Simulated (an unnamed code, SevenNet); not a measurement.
**How well does each level of theory give the enthalpy of formation of anti-La2O3-type Mg3Sb2?**

Reference value: -0.49 eV/atom (measured, 298 K, no zero-point or thermal correction, sources range from -0.622 to -0.490; as tabulated in Zhang et al. (2018), doi:10.1038/s41524-018-0065-z).

```tsv
level (code)	value (eV/atom)	difference (eV/atom)
SevenNet-0 (SevenNet)	-0.334	+0.156
LDA (unnamed code)	-0.406	+0.084
PBE (unnamed code)	-0.379	+0.111
rVV10 (unnamed code)	-0.347	+0.143
HSE06 (unnamed code)	-0.479	+0.011
```

Nearest, and too close to rank with a margin of 0.132 eV/atom (twice that across the reference) picked here for doubts on the reference and the settings, and for temperature and zero-point motion: HSE06 (+0.011 eV/atom), LDA (+0.084 eV/atom), PBE (+0.111 eV/atom). Farthest off: SevenNet-0 (+0.156 eV/atom), rVV10 (+0.143 eV/atom).

The measured value isn't corrected to a static lattice, so vibrations enter the comparison.  Density-functional levels without +SOC have no spin–orbit coupling, which shifts binding energies of heavy elements. HSE06: hybrids on metals are sensitive to the k mesh and can open a false gap. Each level is taken at its own relaxed cell. The unnamed code's density-functional and Hartree–Fock values are scalar-relativistic unless marked +SOC, with PAW data made under PBE.

Machine-learned potentials (SevenNet-0) are trained on DFT data, which may include these solids.

Differences are worked out from the printed values.

The unnamed code is an electronic-structure program.
